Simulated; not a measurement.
# NO+ (singlet): correlated methods under varied settings

What do other methods and options give for NO+ (singlet) at this geometry, and how long do they take?

Computed with an electronic-structure code, Gaussian basis. Level: the settings change from run to run.

7 further runs of the same task are left out: 3 that didn't finish, 4 set aside as unsound or not needed.

## (1) The system

The geometry is a PBE0/def2-TZVP stationary point (not a proven minimum).

2 atoms, charge 1, spin multiplicity 1.

Atoms are counted from 1 here; the program's logs count them from 0.

Bond lengths: N1–O2 1.054 Å.

## (2) CISD/6-31G

File in.yaml:

```yaml
crystal:
  periodic: [false, false, false]
  atoms:
    - {symbol: N, position_ang: [0.000000, 0.000000, 0.000000]}
    - {symbol: O, position_ang: [0.000000, 0.000000, 1.053700]}
basis:
  gaussian: {orbitals: 6-31G}
total_charge: 1
correlation: {active_space: {ras: {orbitals: [5, 0, 11], electrons: 10, max_holes: 2, max_particles: 2}, fixed_orbitals: true}}
accuracy: high
```

On the command line:

```console
> dft run in.yaml --threads 1 --pin off --events-out ev --progress --plain --max-ram 2393MiB
```

Standard output:

```text
Functional definition: HF
  name "HF"
  cite "Fock, Z. Phys. 61, 126 (1930) doi:10.1007/BF01340294"
  parent pbe
  exchange = exact_x
  correlation = 0
351 factors; integrals over basis functions are off by at most 3.5e-9 eV
mean field evaluation 1: about -3502.9900 eV, gradient 3.3e1 eV
mean field evaluation 2: about -3503.0295 eV, gradient 3.3e1 eV
mean field evaluation 4: about -3504.8557 eV, gradient 1.2e0 eV
mean field evaluation 8: about -3504.8600 eV, gradient 7.5e-4 eV
mean field -3504.85998744 eV, -128.8012288590 hartree, gradient 2.6e-8 eV, S^2 0.000000; 0 other end points of the search recorded, 0 dependent functions left out
reference -3504.85998744 eV, -128.8012288590 hartree; 7, 7 occupied and 11, 11 virtual orbitals, 351 factors
state -3511.12618853 eV, -129.0315075017 hartree
Total energy: -3511.12618853 eV, -129.0315075017 hartree
```

It took 0.3 s on 1 thread of Arm Neoverse V1, shared host.

From the report: 1,206 determinants.

## (3) CCSD on RHF/6-31G*

File in.yaml:

```yaml
crystal:
  periodic: [false, false, false]
  atoms:
    - {symbol: N, position_ang: [0.000000, 0.000000, 0.000000]}
    - {symbol: O, position_ang: [0.000000, 0.000000, 1.053700]}
basis:
  gaussian: {orbitals: "6-31G*", fitting: {mean_field: def2-universal-jkfit}}
total_charge: 1
magnetization: {spin_polarized: false}
correlation: {method: ccsd, electrons: all}
scf: {lower_state_search: off}
```

Launched as before.

Standard output, cut to the lines that bear on the results:

```text
Functional definition: HF
  name "HF"
  cite "Fock, Z. Phys. 61, 126 (1930) doi:10.1007/BF01340294"
  parent pbe
[...]
154 factors; integrals over basis functions are off by at most 1.6e-2 eV
[...]
mean field -3507.78719444 eV, -128.9088017321 hartree, gradient 2.2e-6 eV, S^2 0.000000; 0 other end points of the search recorded, 0 dependent functions left out
reference -3507.78719444 eV, -128.9088017321 hartree; 7, 7 occupied and 23, 23 virtual orbitals, 154 factors
second order -9.05957765 eV of doubles, -0.00000000 eV of singles
cycle   1  -8.52112159 eV  change    5.4e-1 eV  update   9.6e-2
[...]
cycle   8  -8.99593016 eV  change   -6.7e-6 eV  update   6.6e-6
Total energy: -3516.78312460 eV, -129.2393960677 hartree
Checks for a lower state left out: stability, starts, cluster_reference, orbital_swaps, neighbouring_geometries, increment
```

Wall time 0.15 s (1 thread of Arm Neoverse V1, shared host).

From the report: correlation -8.9959 eV; T1 0.014; largest double amplitude 0.10.

## (4) BCCD(T) on RHF/6-31G

File in.yaml:

```yaml
crystal:
  periodic: [false, false, false]
  atoms:
    - {symbol: N, position_ang: [0.000000, 0.000000, 0.000000]}
    - {symbol: O, position_ang: [0.000000, 0.000000, 1.053700]}
basis:
  gaussian: {orbitals: 6-31G, point_charges: [{charge: -0.50, position_ang: [4.780, 0.710, 0.494]}]}
total_charge: 1
magnetization: {spin_polarized: false}
correlation: {method: bccd_t, electrons: outside_noble_gas}
scf: {omitted_lower_state_checks: [cluster_reference]}
output: {forces: true}
```

The command is unchanged.

Standard output, cut to the lines that bear on the results:

```text
Functional definition: HF
  name "HF"
  cite "Fock, Z. Phys. 61, 126 (1930) doi:10.1007/BF01340294"
  parent pbe
[...]
212 factors; integrals over basis functions are off by at most 1.2e-4 eV
[...]
mean field -3506.35426596 eV, -128.8561425817 hartree, gradient 8.4e-7 eV, S^2 0.000000; 0 other end points of the search recorded, 0 dependent functions left out
2 core orbitals not correlated: weight in the atoms' cores, before any rotation towards them, 1.000 or more for the frozen orbitals, at most 0.000 for the correlated occupied ones
reference -3506.35426596 eV, -128.8561425817 hartree; 5, 5 occupied and 11, 11 virtual orbitals, 212 factors
second order -7.21879287 eV of doubles, -0.00000000 eV of singles
cycle   1  -6.12051933 eV  change     1.1e0 eV  update   1.1e-1
[...]
cycle   9  -6.67318606 eV  change   -4.2e-6 eV  update   3.6e-6
perturbative correction -0.28910813 eV, -0.0106245279 hartree
[...]
Total energy: -3513.31656015 eV, -129.1120021742 hartree
Atom 0 at     0.000000     0.000000     0.000000 Å, force     0.174557     0.025928    -8.248240 eV/Å
Atom 1 at     0.000000     0.000000     1.053700 Å, force     0.133765     0.019869     8.250617 eV/Å
Dipole moment:     0.012757     0.001895    -0.096820 e Å
Checks for a lower state left out: cluster_reference
```

Run time: 0.27 s. Hardware: 1 thread of Arm Neoverse V1, shared host.

From the report: correlation -6.9623 eV; largest double amplitude 0.11.

## (5) CCSD(T)/6-31G

File in.yaml:

```yaml
crystal:
  periodic: [false, false, false]
  atoms:
    - {symbol: N, position_ang: [0.000000, 0.000000, 0.000000]}
    - {symbol: O, position_ang: [0.000000, 0.000000, 1.053700]}
basis:
  gaussian: {orbitals: 6-31G}
total_charge: 1
magnetization: {spin_polarized: false}
hamiltonian: {xc: {name: r2SCAN}}
correlation: {method: ccsd_t, electrons: valence}
output: {forces: true}
```

Launched as before.

Standard output, cut to the lines that bear on the results:

```text
Functional definition: r2SCAN
  name "r2SCAN"
  cite "Furness, Kaplan, Ning, Perdew & Sun, J. Phys. Chem. Lett. 11, 8208 (2020) doi:10.1021/acs.jpclett.0c02405"
  cite "Furness, Kaplan, Ning, Perdew & Sun, J. Phys. Chem. Lett. 11, 9248 (2020) doi:10.1021/acs.jpclett.0c03077"
  parent r2scan
[...]
212 factors; integrals over basis functions are off by at most 1.2e-4 eV
[...]
mean field -3520.81548097 eV, -129.3875824313 hartree, gradient 8.5e-7 eV, S^2 0.000000; 0 other end points of the search recorded, 0 dependent functions left out
2 core orbitals not correlated: weight in the atoms' cores, before any rotation towards them, 1.000 or more for the frozen orbitals, at most 0.000 for the correlated occupied ones
reference -3504.60694289 eV, -128.7919296432 hartree; 5, 5 occupied and 11, 11 virtual orbitals, 212 factors
second order -7.61541802 eV of doubles, -0.21969122 eV of singles
cycle   1  -6.31286782 eV  change     1.5e0 eV  update   1.2e-1
[...]
cycle   8  -6.90054374 eV  change    4.7e-6 eV  update   5.1e-6
perturbative correction -0.29514649 eV, -0.0108464335 hartree
[...]
Total energy: -3511.80263312 eV, -129.0563663819 hartree
Atom 0 at     0.000000     0.000000     0.000000 Å, force    -0.000000    -0.000000    -8.286799 eV/Å
Atom 1 at     0.000000     0.000000     1.053700 Å, force     0.000000    -0.000000     8.286799 eV/Å
Dipole moment:    -0.000000    -0.000000    -0.096840 e Å
```

Wall time 1.1 s (1 thread of Arm Neoverse V1, shared host).

From the report: correlation -7.1957 eV; T1 0.008; largest double amplitude 0.11. The orbitals are Kohn-Sham ones, so correlation energy and T1 don't compare with those on Hartree-Fock orbitals.

## (6) CCSDT(Q)/B on RHF/STO-3G

File in.yaml:

```yaml
crystal:
  periodic: [false, false, false]
  atoms:
    - {symbol: N, position_ang: [0.000000, 0.000000, 0.000000]}
    - {symbol: O, position_ang: [0.000000, 0.000000, 1.053700]}
basis:
  gaussian: {orbitals: STO-3G}
total_charge: 1
magnetization: {spin_polarized: false}
correlation: {method: ccsdt_q_b, electrons: outside_noble_gas}
scf: {lower_state_search: light}
output: {forces: true}
```

The command is unchanged.

Standard output, cut to the lines that bear on the results:

```text
Functional definition: HF
  name "HF"
  cite "Fock, Z. Phys. 61, 126 (1930) doi:10.1007/BF01340294"
  parent pbe
[...]
149 factors; integrals over basis functions are off by at most 5.1e-8 eV
[...]
mean field -3460.75537985 eV, -127.1804144254 hartree, gradient 1.1e-6 eV, S^2 0.000000; 0 other end points of the search recorded, 0 dependent functions left out
2 core orbitals not correlated: weight in the atoms' cores, before any rotation towards them, 1.000 or more for the frozen orbitals, at most 0.000 for the correlated occupied ones
reference -3460.75537985 eV, -127.1804144254 hartree; 5, 5 occupied and 3, 3 virtual orbitals, 149 factors
second order -4.45455021 eV of doubles, -0.00000000 eV of singles
cycle   1  -4.16505788 eV  change    2.9e-1 eV  update   8.3e-2
[...]
cycle  11  -4.51588506 eV  change    3.9e-8 eV  update   1.9e-7
perturbative correction -0.03130180 eV, -0.0011503201 hartree
[...]
Total energy: -3465.30256672 eV, -127.3475204606 hartree
Atom 0 at     0.000000     0.000000     0.000000 Å, force     0.000000     0.000000   -26.853983 eV/Å
Atom 1 at     0.000000     0.000000     1.053700 Å, force    -0.000000     0.000000    26.853983 eV/Å
Dipole moment:     0.000000    -0.000000    -0.019587 e Å
```

Wall time 1.4 s (1 thread of Arm Neoverse V1, shared host).

From the report: correlation -4.5472 eV; T1 0.010; largest double amplitude 0.13.

## (7) MP2 on RHF/STO-3G

Edit in.yaml of step 6 so:

```diff
@@ -9,4 +9,3 @@
 magnetization: {spin_polarized: false}
-correlation: {method: ccsdt_q_b, electrons: outside_noble_gas}
-scf: {lower_state_search: light}
+correlation: {method: mp2, electrons: all}
 output: {forces: true}
```

The command is unchanged.

Standard output:

```text
Functional definition: HF
  name "HF"
  cite "Fock, Z. Phys. 61, 126 (1930) doi:10.1007/BF01340294"
  parent pbe
  exchange = exact_x
  correlation = 0
137 factors; integrals over basis functions are off by at most 1.5e-5 eV
mean field evaluation 1: about -3459.8857 eV, gradient 1.9e1 eV
mean field evaluation 2: about -3459.8945 eV, gradient 1.9e1 eV
mean field evaluation 4: about -3460.7548 eV, gradient 6.8e-1 eV
mean field evaluation 8: about -3460.7554 eV, gradient 1.3e-6 eV
mean field -3460.75535719 eV, -127.1804135926 hartree, gradient 1.1e-6 eV, S^2 0.000000; 0 other end points of the search recorded, 0 dependent functions left out
reference -3460.75535719 eV, -127.1804135926 hartree; 7, 7 occupied and 3, 3 virtual orbitals, 137 factors
second order -4.46524905 eV of doubles, -0.00000000 eV of singles
the calculation of the forces begins
Total energy: -3465.22060624 eV, -127.3445084685 hartree
Atom 0 at     0.000000     0.000000     0.000000 Å, force    -0.000000     0.000000   -28.685956 eV/Å
Atom 1 at     0.000000     0.000000     1.053700 Å, force     0.000000    -0.000000    28.685956 eV/Å
Dipole moment:    -0.000000    -0.000000     0.004615 e Å
```

Wall time 0.09 s (1 thread of Arm Neoverse V1, shared host).

## (8) MP2 on RHF/aug-cc-pVDZ

Edit in.yaml of step 7 so:

```diff
@@ -6,6 +6,6 @@
 basis:
-  gaussian: {orbitals: STO-3G}
+  gaussian: {orbitals: aug-cc-pVDZ}
 total_charge: 1
 magnetization: {spin_polarized: false}
-correlation: {method: mp2, electrons: all}
+correlation: {method: mp2, electrons: valence}
 output: {forces: true}
```

Launched as before.

Standard output, cut to the lines that bear on the results:

```text
Functional definition: HF
  name "HF"
  cite "Fock, Z. Phys. 61, 126 (1930) doi:10.1007/BF01340294"
  parent pbe
[...]
453 factors; integrals over basis functions are off by at most 3.5e-4 eV
[...]
mean field -3508.51261986 eV, -128.9354606247 hartree, gradient 9.2e-7 eV, S^2 0.000000; 0 other end points of the search recorded, 0 dependent functions left out
2 core orbitals not correlated: weight in the atoms' cores, before any rotation towards them, 1.000 or more for the frozen orbitals, at most 0.000 for the correlated occupied ones
reference -3508.51261986 eV, -128.9354606247 hartree; 5, 5 occupied and 39, 39 virtual orbitals, 453 factors
second order -9.27588748 eV of doubles, -0.00000000 eV of singles
[...]
Total energy: -3517.78850735 eV, -129.2763432023 hartree
Atom 0 at     0.000000     0.000000     0.000000 Å, force    -0.000000    -0.000000    -6.394930 eV/Å
Atom 1 at     0.000000     0.000000     1.053700 Å, force     0.000000     0.000000     6.394930 eV/Å
Dipole moment:     0.000000     0.000000    -0.035712 e Å
```

It took 0.33 s on 1 thread of Arm Neoverse V1, shared host.

## (9) MP2 on RHF/6-31G*

Edit in.yaml of step 8 so:

```diff
@@ -6,6 +6,7 @@
 basis:
-  gaussian: {orbitals: aug-cc-pVDZ}
+  gaussian: {orbitals: "6-31G*"}
 total_charge: 1
 magnetization: {spin_polarized: false}
-correlation: {method: mp2, electrons: valence}
+correlation: {method: mp2, electrons: all}
+accuracy: high
 output: {forces: true}
```

Same command.

Standard output, cut to the lines that bear on the results:

```text
Functional definition: HF
  name "HF"
  cite "Fock, Z. Phys. 61, 126 (1930) doi:10.1007/BF01340294"
  parent pbe
[...]
503 factors; integrals over basis functions are off by at most 3.4e-9 eV
[...]
mean field -3507.79135919 eV, -128.9089547839 hartree, gradient 2.2e-8 eV, S^2 0.000000; 0 other end points of the search recorded, 0 dependent functions left out
reference -3507.79135919 eV, -128.9089547839 hartree; 7, 7 occupied and 23, 23 virtual orbitals, 503 factors
second order -9.05823012 eV of doubles, -0.00000000 eV of singles
[...]
Total energy: -3516.84958931 eV, -129.2418386010 hartree
Atom 0 at     0.000000     0.000000     0.000000 Å, force     0.000000     0.000000    -7.552985 eV/Å
Atom 1 at     0.000000     0.000000     1.053700 Å, force    -0.000000    -0.000000     7.552985 eV/Å
Dipole moment:     0.000000     0.000000    -0.046382 e Å
```

It took 0.3 s on 1 thread of Arm Neoverse V1, shared host.

## (10) CCSDT(Q) on UHF/6-31G

File in.yaml:

```yaml
crystal:
  periodic: [false, false, false]
  atoms:
    - {symbol: N, position_ang: [0.000000, 0.000000, 0.000000]}
    - {symbol: O, position_ang: [0.000000, 0.000000, 1.053700]}
basis:
  gaussian: {orbitals: 6-31G}
total_charge: 1
magnetization: {spin_polarized: true, initial_magnetization: 0}
correlation: {method: ccsdt_q, electrons: outside_noble_gas}
scf: {lower_state_search: off}
```

The command is unchanged.

Standard output, cut to the lines that bear on the results:

```text
Functional definition: HF
  name "HF"
  cite "Fock, Z. Phys. 61, 126 (1930) doi:10.1007/BF01340294"
  parent pbe
[...]
337 factors; integrals over basis functions are off by at most 5.0e-8 eV
[...]
mean field -3504.85998739 eV, -128.8012288571 hartree, gradient 8.3e-6 eV, S^2 0.000000; 0 other end points of the search recorded, 0 dependent functions left out
2 core orbitals not correlated: weight in the atoms' cores, before any rotation towards them, 1.000 or more for the frozen orbitals, at most 0.000 for the correlated occupied ones
reference -3504.85998739 eV, -128.8012288571 hartree; 5, 5 occupied and 11, 11 virtual orbitals, 337 factors
second order -7.21867517 eV of doubles, -0.00000000 eV of singles
cycle   1  -6.20033577 eV  change     1.0e0 eV  update   1.2e-1
[...]
cycle  13  -6.96425518 eV  change    5.7e-7 eV  update   1.2e-7
perturbative correction -0.05343632 eV, -0.0019637486 hartree
Total energy: -3511.87767889 eV, -129.0591242632 hartree
Checks for a lower state left out: stability, starts, cluster_reference, orbital_swaps, neighbouring_geometries, increment
```

Wall time 2.9 s (1 thread of Arm Neoverse V1, shared host).

From the report: ⟨S²⟩ of the determinant 0.000 (pure singlet: 0.00); correlation -7.0177 eV; T1 0.015; largest double amplitude 0.12.

## (11) The runs in one table

Where basis and cores are those of an earlier FCI/6-31G run (-3511.8757 eV), and the state is the same kind, the miss against it is given.

```csv
level,correlated,functions,energy (eV),from FCI (meV),time
CISD/6-31G,outside noble gas,18,-3511.1262,749.5,0.3 s
CCSD on RHF/6-31G*,all,30,-3516.7831,,0.15 s
BCCD(T) on RHF/6-31G (beside a point charge),outside noble gas,18,-3513.3166,,0.27 s
CCSD(T)/6-31G (on r2SCAN orbitals),valence,18,-3511.8026,73.1,1.1 s
CCSDT(Q)/B on RHF/STO-3G,outside noble gas,10,-3465.3026,,1.4 s
MP2 on RHF/STO-3G,all,10,-3465.2206,,0.09 s
MP2 on RHF/aug-cc-pVDZ,valence,46,-3517.7885,,0.33 s
MP2 on RHF/6-31G*,all,30,-3516.8496,,0.3 s
CCSDT(Q) on UHF/6-31G,outside noble gas,18,-3511.8777,-1.9,2.9 s
```

## (12) What came out

| quantity | value |
| --- | --- |
| runs | 9 |
| quickest | MP2 on RHF/STO-3G, 0.09 s |
| slowest | CCSDT(Q) on UHF/6-31G, 2.9 s |

In words: Total energies in different bases, with other cores or another treatment of relativity can't be set against each other. CCSDT(Q) on UHF/6-31G took 32 times as long as MP2 on RHF/STO-3G; the jobs differ in more than the method. Among the correlated runs with a miss given, it spans -2 to +750 meV. Cores frozen from Kohn-Sham orbitals shift the total energy.
